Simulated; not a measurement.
With DFT-r²SCAN with PAW potentials, TiSi₂ in the orthorhombic phase (Fddd; Ti on 8b, Si on 16f) relaxes to a = 4.776 Å, b = 8.228 Å, c = 8.531 Å. Against the elements it lies at -0.52 eV/atom, with no fitted shifts.

Electronic character: metallic (no gap).

The bulk modulus is 1470 kbar. The highest mode at Γ lies at 438 cm^-1. Bader charges are Ti +1.25, Si -0.63 e.

Measured, for comparison: ΔH_f (eV/atom) -0.59 [room temperature; 298 K; as given in Amanda Wang, Ryan Kingsbury, Matthew McDermott et al., Scientific Reports (2021), doi:10.1038/s41598-021-94550-5] against -0.52. The calculation is for a static lattice.

The cell was relaxed with r²SCAN under the symmetry of its start; of distortions, only those at the zone centre were tested. The run is not spin-polarised. As this level gives no gap, phonon frequencies hold no LO–TO term and depend on the k-mesh and smearing (Fermi–Dirac, 0.1 eV here). The references are the lowest solids computed at this level, not always the standard phases.

Potentials: the earlier of the program's two PAW sets. The files were generated under PBE; for other functionals the program regenerates the frozen cores, and for LDA and PBEsol the local potential too.
